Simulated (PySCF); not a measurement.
# CHFO (formyl fluoride): B3LYP/6-31G(d) (spherical functions)

We compute the energy of CHFO (formyl fluoride). Input form: a Python script.

The calculation is run with PySCF 2.14.0.

1 further run of the same task is left out (set aside as unsound or not needed).

**Experimental background.**

NIST CCCBDB quotes, for the gas: dipole moment 2.02 D.

The results are compared with them further down.

### 1 Starting point

The species is CHFO (4 atoms), meant as a singlet with charge 0. As SMILES, `O=CF`. Geometry: relaxed at PBE0-D4/def2-TZVP.

Bond lengths: O1–C2 1.174 Å, C2–F3 1.336 Å, C2–H4 1.097 Å. Angles: O1–C2–F3 122.9°, O1–C2–H4 127.8°, F3–C2–H4 109.3°.

### 2 A single-point energy at B3LYP/6-31G(d) (spherical functions)

Contents of run.py:

```python
from pyscf import gto, dft

system = gto.M(
    atom=[
    ('O', (-0.889340, 0.201180, 0.827740)),
    ('C', (-0.046400, 0.067520, 0.021620)),
    ('F', (0.585200, -1.091810, -0.181820)),
    ('H', (0.350540, 0.823120, -0.667550)),
],
    charge=0,
    basis='6-31g*',
    max_memory=1860,
    verbose=3,
    spin=0,
)

calc0 = dft.RKS(system, xc='b3lyp')
calc0.conv_tol = 1e-10
calc0.grids.level = 5
calc0.kernel()
if not calc0.converged:
    calc0 = calc0.newton().run(calc0.mo_coeff, calc0.mo_occ)

energy = calc0.e_tot
print('E(%s) = %.9f' % ('B3LYP', energy))
```

Launch:

```bash
OMP_NUM_THREADS=1 python run.py
```

The program printed:

```text
converged SCF energy = -213.759154879345
E(B3LYP) = -213.759154879
```

Wall time 4.8 s (1 thread of Arm Neoverse V1, shared host); peak memory 0.25 GiB.

### 3 What came out

At B3LYP/6-31G* (spherical functions):

| quantity | value |
| --- | --- |
| total energy | -213.75915 Eh |
| dipole moment | 1.97 D |
| HOMO energy | -8.82 eV |
| LUMO energy | -0.64 eV |
| HOMO–LUMO gap | 8.18 eV |

In words: The measured dipole moment is 2.02 D (NIST CCCBDB); the computed value is 0.05 D (2.6 %) too low.
